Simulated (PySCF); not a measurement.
# Ways to converge the SCF of NaP (triplet)

Aim: find out which solver settings change the answer for NaP (triplet).

Method: each script names its method and basis; program: PySCF 2.14.0.

3 further runs of the same task are left out: 3 that didn't finish.

### Step 1. Where the work starts

NaP (triplet): 2 atoms, charge 0, spin multiplicity 3.

Bond lengths: Na1–P2 2.640 Å.

### Step 2. The run that the others are compared with

input.py reads:

```python
from pyscf import gto, scf
from pyscf.hessian import thermo

mol = gto.M(
    atom='Na 0 0 0; P 0 0 2.64',
    basis='crenbl',
    ecp={'Na': 'crenbl', 'P': 'crenbl'},
    charge=0,
    spin=2,
    verbose=4,
)
mf = scf.UHF(mol)
mf.kernel()
hess = mf.Hessian().kernel()
print('wavenumber (cm^-1) =', thermo.harmonic_analysis(mol, hess)['freq_wavenumber'].round(1))
mf.dip_moment()
print('orbital energies (hartree):', [e[max(0, n-3):n+3].round(4) for e, n in zip(mf.mo_energy, mol.nelec)])
```

Command:

```
$ python input.py
```

The log of this run is left out.

In short: E(SCF) = -53.793289 Eh, 14 cycles, ⟨S²⟩ = 2.379, μ = 4.80 D, wavenumbers 276 cm⁻¹.

⟨S²⟩ = 2.38 against 2.00 for a pure state: the determinant is spin-contaminated. The bond length is a typed value, not an optimised one, so the wavenumber is not that of the minimum. The triplet is typed in the script; nothing here shows that it is the ground state.

### Step 3. Initial guess mod_huckel

Variant 1 changes initial guess: minao → mod_huckel.

Changes to input.py since step 2:

```diff
@@ -12,2 +12,3 @@
 mf = scf.UHF(mol)
+mf.init_guess = 'mod_huckel'
 mf.kernel()
```

Command:

```
$ python input.py
```

Standard output:

```text
PySCF version 2.14.0

[INPUT] verbose = 4
[INPUT] num. atoms = 2
[INPUT] num. electrons = 14
[INPUT] charge = 0
[INPUT] spin (= nelec alpha-beta = 2S) = 2
[INPUT] symmetry False subgroup None
[INPUT] Mole.unit = angstrom
[INPUT] Symbol           X                Y                Z      unit          X                Y                Z       unit  Magmom
[INPUT]  1 Na     0.000000000000   0.000000000000   0.000000000000 AA    0.000000000000   0.000000000000   0.000000000000 Bohr   0.0
[INPUT]  2 P      0.000000000000   0.000000000000   2.640000000000 AA    0.000000000000   0.000000000000   4.988876968852 Bohr   0.0

nuclear repulsion = 9.02006609522727
number of shells = 18
number of NR pGTOs = 34
number of NR cGTOs = 34
basis = crenbl
ecp = {'Na': 'crenbl', 'P': 'crenbl'}

******** <class 'pyscf.scf.uhf.UHF'> ********
method = UHF
initial guess = mod_huckel
damping factor = 0
level_shift factor = 0
DIIS = <class 'pyscf.scf.diis.CDIIS'>
diis_start_cycle = 1
diis_space = 8
diis_damp = 0
SCF conv_tol = 1e-09
SCF conv_tol_grad = None
SCF max_cycles = 50
direct_scf = True
direct_scf_tol = 1e-13
number electrons alpha = 8  beta = 6
Set gradient conv threshold to 3.16228e-05
Initial guess from on-the-fly Huckel, doi:10.1021/acs.jctc.8b01089,
employing the updated GWH rule from doi:10.1021/ja00480a005.
Spherically averaged atomic HF for {'P', 'Na'}

******** <class 'pyscf.scf.atom_hf.AtomSphAverageRHF'> ********
method = AtomSphAverageRHF
initial guess = minao
damping factor = 0
level_shift factor = 0
DIIS = <class 'pyscf.scf.diis.CDIIS'>
diis_start_cycle = 1
diis_space = 8
diis_damp = 0
SCF conv_tol = 1e-09
SCF conv_tol_grad = None
SCF max_cycles = 50
direct_scf = True
direct_scf_tol = 1e-13
atom = Na
Set gradient conv threshold to 3.16228e-05
Initial guess from minao.
init E= -45.1208340469568
cycle= 1 E= -47.4051885501079  delta_E= -2.28  |g|=    0  |ddm|= 0.635
cycle= 2 E= -47.4057960436577  delta_E= -0.000607  |g|=    0  |ddm|= 0.119
cycle= 3 E= -47.4058087134612  delta_E= -1.27e-05  |g|=    0  |ddm|= 0.0255
cycle= 4 E= -47.4058096356057  delta_E= -9.22e-07  |g|=    0  |ddm|= 0.00417
cycle= 5 E= -47.4058096860265  delta_E= -5.04e-08  |g|=    0  |ddm|= 0.00228
cycle= 6 E= -47.4058096863599  delta_E= -3.33e-10  |g|=    0  |ddm|= 0.000202
Extra cycle  E= -47.4058096863604  delta_E= -5.9e-13  |g|=    0  |ddm|= 6.68e-06
Atomic HF for atom  Na  converged. SCF energy = -47.4058096863604

******** <class 'pyscf.scf.atom_hf.AtomSphAverageRHF'> ********
method = AtomSphAverageRHF
initial guess = minao
damping factor = 0
level_shift factor = 0
DIIS = <class 'pyscf.scf.diis.CDIIS'>
diis_start_cycle = 1
diis_space = 8
diis_damp = 0
SCF conv_tol = 1e-09
SCF conv_tol_grad = None
SCF max_cycles = 50
direct_scf = True
direct_scf_tol = 1e-13
atom = P
Set gradient conv threshold to 3.16228e-05
Initial guess from minao.
init E= 2.82313635519917
cycle= 1 E= -5.97325946478411  delta_E= -8.8  |g|=    0  |ddm|= 2.01
cycle= 2 E= -5.99308274867325  delta_E= -0.0198  |g|=    0  |ddm|= 0.328
cycle= 3 E= -5.99358160041051  delta_E= -0.000499  |g|=    0  |ddm|= 0.0612
cycle= 4 E= -5.9936036254258  delta_E= -2.2e-05  |g|=    0  |ddm|= 0.0211
cycle= 5 E= -5.99360440081601  delta_E= -7.75e-07  |g|=    0  |ddm|= 0.00381
cycle= 6 E= -5.99360440101261  delta_E= -1.97e-10  |g|=    0  |ddm|= 7.68e-05
Extra cycle  E= -5.99360440101263  delta_E= -1.51e-14  |g|=    0  |ddm|= 4.66e-07
Atomic HF for atom  P  converged. SCF energy = -5.99360440101263

[... the frontier-level lines of each cycle are left out ...]

init E= -53.7341619096714
cycle= 1 E= -53.7526888267818  delta_E= -0.0185  |g|= 0.0297  |ddm|= 0.35
cycle= 2 E= -53.7542923739339  delta_E= -0.0016  |g|= 0.014  |ddm|= 0.0697
cycle= 3 E= -53.7547647477476  delta_E= -0.000472  |g|= 0.00504  |ddm|= 0.0374
cycle= 4 E= -53.7548217641629  delta_E= -5.7e-05  |g|= 0.00132  |ddm|= 0.0141
cycle= 5 E= -53.7548253977445  delta_E= -3.63e-06  |g|= 0.00023  |ddm|= 0.00589
cycle= 6 E= -53.7548255437308  delta_E= -1.46e-07  |g|= 5.99e-05  |ddm|= 0.00151
cycle= 7 E= -53.7548255589331  delta_E= -1.52e-08  |g|= 2.12e-05  |ddm|= 0.000408
cycle= 8 E= -53.7548255614291  delta_E= -2.5e-09  |g|= 7.96e-06  |ddm|= 0.000118
cycle= 9 E= -53.7548255617606  delta_E= -3.32e-10  |g|= 8.02e-07  |ddm|= 6.45e-05
Extra cycle  E= -53.7548255617615  delta_E= -8.31e-13  |g|= 3.27e-07  |ddm|= 1.81e-06
converged SCF energy = -53.7548255617615  <S^2> = 2.0016435  2S+1 = 3.0010954
wavenumber (cm^-1) = [263.9]
Dipole moment(X, Y, Z, Debye): -0.00000, -0.00000, -10.38416
orbital energies (hartree): [array([-0.282 , -0.2707, -0.2236, -0.003 ,  0.1367,  0.5389]), array([-1.577 , -0.5171, -0.1754, -0.0078,  0.1043,  0.1424])]
```

Run time: 2 s. Hardware: 1 thread, shared host.

Outcome: E(SCF) = -53.754826 Eh (+1.0466 eV from the base), 9 cycles, ⟨S²⟩ = 2.002, μ = 10.38 D, wavenumbers 264 cm⁻¹.

### Step 4. Point-group symmetry on

Variant 2 changes point-group symmetry: off → on.

Changes to input.py since step 2:

```diff
@@ -9,2 +9,3 @@
     spin=2,
+    symmetry=True,
     verbose=4,
```

Command:

```
$ python input.py
```

Standard output (excerpt; [...] marks lines left out):

```text
[lines on the frontier levels of each cycle are left out]
[... 7 set-up lines left out, the same as in an earlier log ...]
[INPUT] symmetry True subgroup None
[... 6 set-up lines left out, the same as in an earlier log ...]
point group symmetry = Coov
symmetry origin: [0.         0.         2.87819825]
symmetry axis x: [1. 0. 0.]
symmetry axis y: [0. 1. 0.]
symmetry axis z: [0. 0. 1.]
num. orbitals of irrep A1 = 18
num. orbitals of irrep E1x = 8
num. orbitals of irrep E1y = 8
[... 6 set-up lines left out, the same as in an earlier log ...]
******** <class 'pyscf.scf.uhf_symm.SymAdaptedUHF'> ********
method = SymAdaptedUHF
[... 13 set-up lines left out, the same as in an earlier log ...]
Freeze 0 electrons in irreps []
    14 free electrons in irreps A1 E1x E1y
[... 1 set-up line left out, the same as in an earlier log ...]
init E= -42.3813189203964

cycle= 1 E= -53.7697000807779  delta_E= -11.4  |g|= 0.37  |ddm|= 1.77
cycle= 2 E= -53.7867541237145  delta_E= -0.0171  |g|= 0.0256  |ddm|= 0.187
cycle= 3 E= -53.788165715725  delta_E= -0.00141  |g|= 0.0132  |ddm|= 0.0723
cycle= 4 E= -53.7890368428566  delta_E= -0.000871  |g|= 0.0108  |ddm|= 0.051
cycle= 5 E= -53.7901292740071  delta_E= -0.00109  |g|= 0.00954  |ddm|= 0.0702
cycle= 6 E= -53.7920632842531  delta_E= -0.00193  |g|= 0.0071  |ddm|= 0.154
cycle= 7 E= -53.7932220423441  delta_E= -0.00116  |g|= 0.00479  |ddm|= 0.202
cycle= 8 E= -53.793054319384  delta_E= 0.000168  |g|= 0.00299  |ddm|= 0.0694
cycle= 9 E= -53.7932465139637  delta_E= -0.000192  |g|= 0.00284  |ddm|= 0.127
cycle= 10 E= -53.7932854681133  delta_E= -3.9e-05  |g|= 0.000428  |ddm|= 0.0398
cycle= 11 E= -53.7932878555881  delta_E= -2.39e-06  |g|= 0.000357  |ddm|= 0.0177
cycle= 12 E= -53.7932889385342  delta_E= -1.08e-06  |g|= 3.96e-05  |ddm|= 0.00475
cycle= 13 E= -53.7932889614885  delta_E= -2.3e-08  |g|= 3.18e-06  |ddm|= 0.000888
cycle= 14 E= -53.793288961476  delta_E= 1.25e-11  |g|= 2.21e-06  |ddm|= 1.95e-05
Extra cycle  E= -53.7932889614944  delta_E= -1.84e-11  |g|= 1.53e-06  |ddm|= 6.55e-06
converged SCF energy = -53.7932889614944  <S^2> = 2.3787721  2S+1 = 3.2426977
wavenumber (cm^-1) = [275.8]
Dipole moment(X, Y, Z, Debye):  0.00000,  0.00000, -4.80020
orbital energies (hartree): [array([-0.3422, -0.3422, -0.332 ,  0.0212,  0.1665,  0.4841]), array([-1.5212, -0.5477, -0.191 ,  0.0257,  0.093 ,  0.093 ])]
```

It took 1.9 s on 1 thread, shared host.

Outcome: E(SCF) = -53.793289 Eh (no change), 14 cycles, ⟨S²⟩ = 2.379, μ = 4.80 D, wavenumbers 276 cm⁻¹.

### Step 5. Second-order solver on

Variant 3 changes second-order solver: off → on.

Changes to input.py since step 2:

```diff
@@ -12,2 +12,3 @@
 mf = scf.UHF(mol)
+mf = mf.newton()
 mf.kernel()
```

Command:

```
$ python input.py
```

Standard output:

```text
[... 20 set-up lines left out, the same as in an earlier log ...]
******** <class 'pyscf.soscf.newton_ah.SecondOrderUHF'> ********
method = SecondOrderUHF
[... 13 set-up lines left out, the same as in an earlier log ...]
******** <class 'pyscf.scf.uhf.UHF'> Newton solver flags ********
SCF tol = 1e-09
conv_tol_grad = None
max. SCF cycles = 50
[... 2 set-up lines left out, the same as in an earlier log ...]
max_cycle_inner = 12
max_stepsize = 0.05
ah_start_tol = 1e+09
ah_level_shift = 0
ah_conv_tol = 1e-12
ah_lindep = 1e-14
ah_start_cycle = 1
ah_max_cycle = 40
ah_grad_trust_region = 2.5
kf_interval = 4
kf_trust_region = 5
canonicalization = True
Set conv_tol_grad to 3.16228e-05
[... the frontier-level lines of each cycle are left out ...]
[... 1 set-up line left out, the same as in an earlier log ...]
[... 1 set-up line left out, the same as in an earlier log ...]
Initial guess E= -53.7697000807778  |g|= 0.370391
macro= 0  E= -53.7921634268322  delta_E= -0.0224633  |g|= 0.0274485  3 KF 11 JK
macro= 1  E= -53.7932254468473  delta_E= -0.00106202  |g|= 0.0116379  2 KF 6 JK
macro= 2  E= -53.793288961434  delta_E= -6.35146e-05  |g|= 0.00076218  2 KF 8 JK
macro= 3  E= -53.7932889614355  delta_E= -1.51346e-12  |g|= 8.58638e-06  1 KF 2 JK
Canonicalize SCF orbitals
macro X = 4  E=-53.7932889614355  |g|= 8.58638e-06  total 9 KF 32 JK
converged SCF energy = -53.7932889614355  <S^2> = 2.3787494  2S+1 = 3.2426837
wavenumber (cm^-1) = [275.8]
Dipole moment(X, Y, Z, Debye): -0.00000, -0.00000, -4.80057
orbital energies (hartree): [array([-0.3422, -0.3422, -0.332 ,  0.0212,  0.1665,  0.4841]), array([-1.5212, -0.5477, -0.191 ,  0.0257,  0.093 ,  0.093 ])]
```

Run time: 1.9 s. Hardware: 1 thread, shared host.

Outcome: E(SCF) = -53.793289 Eh (no change), 4 macro-iterations, ⟨S²⟩ = 2.379, μ = 4.80 D, wavenumbers 276 cm⁻¹.

### Step 6. Comparison

| run | E(SCF) (hartree) | from base (eV) | cycles | gap, α spin (eV) | SCF dipole (D) | after the SCF |
| --- | --- | --- | --- | --- | --- | --- |
| base | -53.793289 | 0 | 14 | 9.61 | 4.80 | highest mode 276 cm⁻¹ |
| initial guess mod_huckel | -53.754826 | +1.0466 | 9 | 6.00 | 10.38 | highest mode 264 cm⁻¹ |
| point-group symmetry on | -53.793289 | 0.0000 | 14 | 9.61 | 4.80 | highest mode 276 cm⁻¹ |
| second-order solver on | -53.793289 | 0.0000 | 4 macro | 9.61 | 4.80 | highest mode 276 cm⁻¹ |

Wall time on 1 thread, shared host, start-up included: base 2 s; initial guess mod_huckel 2 s; point-group symmetry on 1.9 s; second-order solver on 1.9 s.

Distance from each run's final energy (log10 hartree) by cycle:

| run | cycle 1 | cycle 2 | cycle 3 | cycle 5 | cycle 8 | cycle 12 |
| --- | --- | --- | --- | --- | --- | --- |
| base | -1.6 | -2.2 | -2.3 | -2.5 | -3.6 | -7.6 |
| initial guess mod_huckel | -2.7 | -3.3 | -4.2 | -6.8 | -9.5 | done |
| point-group symmetry on | -1.6 | -2.2 | -2.3 | -2.5 | -3.6 | -7.6 |
| second-order solver on | -2.9 | -4.2 | < -11 | done | done | done |

In words: With point-group symmetry on or second-order solver on the SCF ends at the base energy. With initial guess mod_huckel the SCF ends in another solution, 1.05 eV higher: the path to self-consistency decides the state here.
